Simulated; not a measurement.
System: fcc Rh. Method: PBEsol (plane waves, PAW).

Settings: plane-wave cutoff 520 eV, 24×24×24 k mesh, Fermi–Dirac smearing 0.05 eV, no spin polarisation, scalar-relativistic PAW data made under PBE.

Pressure at four volumes; x = ln(V/13.503 Å³). One pressure is withheld.

| V (Å³/atom) | x | P (GPa) |
|---|---|---|
| 12.693 | -0.0619 | ? |
| 12.963 | -0.0408 | 13.34 |
| 13.503 | 0.0000 | -0.04 |
| 14.313 | 0.0583 | -14.84 |

### Question
Pass a parabola P(x) through the three rows shown, estimate the bulk modulus and its pressure derivative near zero pressure, and predict the withheld pressure.

### Answer
Slopes between the rows: (-0.04 − (13.34))/(0.0000 − (-0.0408)) = -327.94 and (-14.84 − (-0.04))/(0.0583 − (0.0000)) = -253.86 GPa. Their difference over the span 0.0991 is c = 74.08/0.0991 = 747.5 GPa, so P(x) = 13.34 + (-327.94)(x − (-0.0408)) + 747.5 (x − (-0.0408))(x − (0.0000)). At the middle row B = −dP/dx = −[-327.94 + 747.5 × 0.0408] = 297.4 GPa, and B′ = dB/dP = 2c/B = 5.0. At x = -0.0619 the parabola gives 21.24 GPa; the run gives 21.35 GPa. The Birch–Murnaghan fit to the energies at all volumes has B0 = 295 GPa and B′ = 5.1.

Measured, for comparison: bulk modulus 271 GPa (corrected for temperature and zero-point phonon effects, sources range from 271 to 289; as tabulated in Levämäki et al. (2014), arXiv:1402.3671). Computed less measured: bulk modulus +9 % (+2.1 % to +9 % over the range).
